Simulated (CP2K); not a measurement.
**r2SCAN/def2-SVP run of C3H6O (propylene oxide)**

Aim: the energy change on altering one bond length of C3H6O (propylene oxide) at r2SCAN/def2-SVP, from 2 runs. 

The calculation is run with CP2K 2026.2.

**Experimental background.**

From NIST CCCBDB, for the gas: dipole moment 2.01 D.

The runs below are set against these values where they give the same quantity.

## (1) The structure to begin with

C3H6O has 10 atoms, charge 0, and is taken as a singlet. As SMILES, `CC1CO1`. Geometry: relaxed at PBE0-D4/def2-TZVP.

Bond lengths: C1–C2 1.495 Å, C2–C3 1.459 Å, C2–O4 1.420 Å, C3–O4 1.418 Å, C1–H5 1.091 Å, C1–H6 1.093 Å, C1–H7 1.093 Å, C2–H8 1.090 Å, C3–H9 1.088 Å, C3–H10 1.087 Å. Some angles: C1–C2–C3 122.2°, C1–C2–O4 116.7°, C3–C2–O4 59.0°, C2–C3–O4 59.1°, C2–O4–C3 61.9°, C1–C2–H8 115.7°, C3–C2–H8 117.1°, O4–C2–H8 113.3°, C2–C1–H5 110.5°, C2–C1–H6 110.6°.

## (2) The energy at r2SCAN/def2-SVP

Input file molecule.xyz:

```xyz
10

C      0.210800     0.403200    -1.162600
C      0.448800    -0.233800     0.169000
C     -0.546800    -0.202400     1.234900
O     -0.330600    -1.380700     0.475800
H     -0.858600     0.462700    -1.372600
H      0.629100     1.412900    -1.185300
H      0.685000    -0.176600    -1.958300
H      1.492600    -0.328400     0.468200
H     -1.496300     0.297800     1.056000
H     -0.234000    -0.254600     2.274900
```

Input file mol.inp:

```
&GLOBAL
    PROJECT mol
    RUN_TYPE ENERGY
    PRINT_LEVEL MEDIUM
&END GLOBAL
&FORCE_EVAL
    METHOD QUICKSTEP
    &DFT
        BASIS_SET_FILE_NAME ./def2_svp.basis
        POTENTIAL_FILE_NAME POTENTIAL
        &QS
            METHOD GAPW
            EPS_DEFAULT 1.0E-10
        &END QS
        ! real-space grids
        &MGRID
            CUTOFF 280
            REL_CUTOFF 50
            NGRIDS 4
        &END MGRID
        &POISSON
            PERIODIC NONE
            POISSON_SOLVER MULTIPOLE
        &END POISSON
        ! SCF settings
        &SCF
            SCF_GUESS ATOMIC
            EPS_SCF 1.0E-07
            MAX_SCF 150
            ADDED_MOS 10
            &DIAGONALIZATION
                ALGORITHM STANDARD
            &END DIAGONALIZATION
            &MIXING
                METHOD DIRECT_P_MIXING
                ALPHA 0.4
            &END MIXING
        &END SCF
        &XC
            &XC_FUNCTIONAL
                &MGGA_X_R2SCAN
                &END MGGA_X_R2SCAN
                &MGGA_C_R2SCAN
                &END MGGA_C_R2SCAN
            &END XC_FUNCTIONAL
        &END XC
        ! extra output
        &PRINT
            &MOMENTS
                PERIODIC F
                REFERENCE COM
                MAX_MOMENT 1
            &END MOMENTS
            &MO ON
                ENERGIES T
                OCCUPATION_NUMBERS T
                NDIGITS 6
                &EACH
                    QS_SCF 0
                &END EACH
                ADD_LAST NUMERIC
            &END MO
            &LOWDIN ON
            &END LOWDIN
            &HIRSHFELD OFF
            &END HIRSHFELD
        &END PRINT
    &END DFT
    &SUBSYS
        ! vacuum box
        &CELL
            ABC 10 9.8 11.2
            PERIODIC NONE
        &END CELL
        &TOPOLOGY
            COORD_FILE_NAME molecule.xyz
            COORD_FILE_FORMAT XYZ
            &CENTER_COORDINATES
            &END CENTER_COORDINATES
        &END TOPOLOGY
        &KIND C
            BASIS_SET def2-SVP
            POTENTIAL ALL
            LEBEDEV_GRID 194
            RADIAL_GRID 100
        &END KIND
        &KIND O
            BASIS_SET def2-SVP
            POTENTIAL ALL
            LEBEDEV_GRID 194
            RADIAL_GRID 100
        &END KIND
        &KIND H
            BASIS_SET def2-SVP
            POTENTIAL ALL
            LEBEDEV_GRID 194
            RADIAL_GRID 100
        &END KIND
    &END SUBSYS
&END FORCE_EVAL
```

Started as:

```sh
OMP_NUM_THREADS=1 cp2k.psmp -i mol.inp -o mol.out
```

Output:

```text
CP2K| version string:                                       CP2K version 2026.2
[...]
 GLOBAL| Method name                                                        CP2K
[...]
 GLOBAL| Run type                                                         ENERGY
[...]
 DFT| Spin restricted Kohn-Sham (RKS) calculation                            RKS
 DFT| Multiplicity                                                             1
[...]
 DFT| Charge                                                                   0
[...]
 FUNCTIONAL| MGGA_X_R2SCAN:
[...]
 FUNCTIONAL| MGGA_C_R2SCAN:
[...]
 QS| Method:                                                                GAPW
[...]
 QS| Density cutoff [a.u.]:                                                140.0
[...]
 QS| Relative density cutoff [a.u.]:                                        25.0
[...]
                             - Atoms:                                         10
[...]
                             - Spherical basis functions:                     86
[...]
 Number of electrons:                                                         32
[...]
     1 P_Mix/Diag. 0.40E+00    1.6     0.53349073      -193.5679519890 -1.94E+02
[...]
    15 DIIS/Diag.  0.33E-06    1.7     0.00000010      -192.8484357329  1.08E-12
  *** SCF run converged in    15 steps ***
[...]
  Overlap energy of the core charge distribution:               0.00000565737421
  Self energy of the core charge distribution:               -168.71120383823850
  Core Hamiltonian energy:                                    -25.17642357110507
  Hartree energy:                                              59.86596293191861
  Exchange-correlation energy:                                -11.70822914580740
[...]
                     Mulliken Population Analysis
 #  Atom  Element  Kind  Atomic population                           Net charge
       1     C        1          5.978272                              0.021728
       2     C        1          6.043616                             -0.043616
       3     C        1          5.859238                              0.140762
       4     O        2          8.358498                             -0.358498
       5     H        3          0.969978                              0.030022
       6     H        3          0.957000                              0.043000
       7     H        3          0.951777                              0.048223
       8     H        3          0.961725                              0.038275
       9     H        3          0.963178                              0.036822
      10     H        3          0.956716                              0.043284
 # Total charge                             32.000000                 -0.000000
[...]
  Dipole moment [Debye]
    X=  0.4741921E+00 Y=  0.1871014E+01 Z=  0.7491242E-01  Total=      1.9316221
 ENERGY| Total FORCE_EVAL ( QS ) energy [hartree]           -192.848435732934490
[...]
```

Run time: 26 s. Hardware: 1 thread of Arm Neoverse V1, shared host; peak memory 0.66 GiB.

## (3) The distorted shape at the same level

Input file qs.inp:

```
&GLOBAL
    PROJECT_NAME qs
    RUN_TYPE ENERGY
    PRINT_LEVEL MEDIUM
&END GLOBAL

&FORCE_EVAL
    METHOD Quickstep
    &DFT
        BASIS_SET_FILE_NAME ./def2_svp.basis
        POTENTIAL_FILE_NAME POTENTIAL
        &QS
            METHOD GAPW
            EPS_DEFAULT 1.0E-10
        &END QS
        &MGRID
            CUTOFF 280
            REL_CUTOFF 50
            NGRIDS 4
        &END MGRID
        &POISSON
            PERIODIC NONE
            POISSON_SOLVER MULTIPOLE
        &END POISSON
        &SCF
            SCF_GUESS ATOMIC
            EPS_SCF 1.0E-07
            MAX_SCF 150
            ADDED_MOS 10
            &DIAGONALIZATION
                ALGORITHM STANDARD
            &END DIAGONALIZATION
            &MIXING
                METHOD BROYDEN_MIXING
                ALPHA 0.2
                NBUFFER 4
            &END MIXING
        &END SCF
        &XC
            &XC_FUNCTIONAL
                &MGGA_X_R2SCAN
                &END MGGA_X_R2SCAN
                &MGGA_C_R2SCAN
                &END MGGA_C_R2SCAN
            &END XC_FUNCTIONAL
        &END XC
        &PRINT
            &MOMENTS
                PERIODIC F
                REFERENCE COM
                MAX_MOMENT 1
            &END MOMENTS
            &MO ON
                ENERGIES T
                OCCUPATION_NUMBERS T
                NDIGITS 6
                &EACH
                    QS_SCF 0
                &END EACH
                ADD_LAST NUMERIC
            &END MO
            &LOWDIN ON
            &END LOWDIN
            &HIRSHFELD OFF
            &END HIRSHFELD
        &END PRINT
    &END DFT
    &SUBSYS
        &CELL
            ABC 10.8 9.8 11.2
            PERIODIC NONE
        &END CELL
        &COORD
            C      5.195134     5.287100     4.279100
            C      5.433134     4.650100     5.610700
            C      4.437534     4.681500     6.676600
            O      4.653734     3.503200     5.917500
            H      4.125734     5.346600     4.069100
            H      5.613434     6.296800     4.256400
            H      5.669334     4.707300     3.483400
            H      7.311967     4.479821     6.149258
            H      3.488034     5.181700     6.497700
            H      4.750334     4.629300     7.716600
        &END COORD
        &KIND C
            BASIS_SET def2-SVP
            POTENTIAL ALL
            LEBEDEV_GRID 194
            RADIAL_GRID 100
        &END KIND
        &KIND O
            BASIS_SET def2-SVP
            POTENTIAL ALL
            LEBEDEV_GRID 194
            RADIAL_GRID 100
        &END KIND
        &KIND H
            BASIS_SET def2-SVP
            POTENTIAL ALL
            LEBEDEV_GRID 194
            RADIAL_GRID 100
        &END KIND
    &END SUBSYS
&END FORCE_EVAL
```

Started as:

```sh
OMP_NUM_THREADS=1 cp2k.psmp -i qs.inp > qs.out 2>&1
```

Output (excerpt; [...] marks lines left out):

```text
CP2K| version string:                                       CP2K version 2026.2
[...]
 GLOBAL| Method name                                                        CP2K
[...]
 GLOBAL| Run type                                                         ENERGY
[...]
 DFT| Spin restricted Kohn-Sham (RKS) calculation                            RKS
 DFT| Multiplicity                                                             1
[...]
 DFT| Charge                                                                   0
[...]
 FUNCTIONAL| MGGA_X_R2SCAN:
[...]
 FUNCTIONAL| MGGA_C_R2SCAN:
[...]
 QS| Method:                                                                GAPW
[...]
 QS| Density cutoff [a.u.]:                                                140.0
[...]
 QS| Relative density cutoff [a.u.]:                                        25.0
[...]
                             - Atoms:                                         10
[...]
                             - Spherical basis functions:                     86
[...]
 Number of electrons:                                                         32
[...]
     1 NoMix/Diag. 0.20E+00    1.7     0.52892034      -193.3653675118 -1.93E+02
[...]
    37 Broy./Diag. 0.20E+00    1.9     0.00000009      -192.7327862234  4.75E-08
  *** SCF run converged in    37 steps ***
[...]
  Overlap energy of the core charge distribution:               0.00000477857790
  Self energy of the core charge distribution:               -168.71120383823850
  Core Hamiltonian energy:                                    -25.58104095292626
  Hartree energy:                                              60.22240270247621
  Exchange-correlation energy:                                -11.52049527255973
[...]
                     Mulliken Population Analysis
 #  Atom  Element  Kind  Atomic population                           Net charge
       1     C        1          5.982321                              0.017679
       2     C        1          6.078504                             -0.078504
       3     C        1          5.852765                              0.147235
       4     O        2          8.304795                             -0.304795
       5     H        3          0.957341                              0.042659
[...]
  Dipole moment [Debye]
    X= -0.1080731E+01 Y=  0.1862535E+01 Z= -0.3257507E+00  Total=      2.1778727
 ENERGY| Total FORCE_EVAL ( QS ) energy [hartree]           -192.732786223371420
[...]
```

Wall time 69 s (1 thread of Arm Neoverse V1, shared host); peak memory 1 GiB.

## (4) Outcome

At r2SCAN/def2-SVP:

```
                                                         quantity          value
                                        first shape: total energy  -192.84844 Eh
                                       first shape: dipole moment         1.93 D
                                         first shape: HOMO energy       -6.24 eV
                                         first shape: LUMO energy        2.16 eV
                                       first shape: HOMO–LUMO gap        8.41 eV
                                    distorted shape: total energy  -192.73279 Eh
                                   distorted shape: dipole moment         2.18 D
                                     distorted shape: HOMO energy       -6.32 eV
                                     distorted shape: LUMO energy       -2.32 eV
                                   distorted shape: HOMO–LUMO gap        4.00 eV
energy change with the C2–H8 bond stretched from 1.090 to 1.962 Å       3.147 eV
```

With the C2–H8 bond stretched from 1.090 to 1.962 Å the energy rises by 3.15 eV (304 kJ/mol). The first shape isn't relaxed at this level, so the change isn't measured from a minimum. A restricted reference can't describe the breaking bond well at this length. The measured dipole moment is 2.01 D (NIST CCCBDB); the computed value is 0.08 D (4 %) too low.
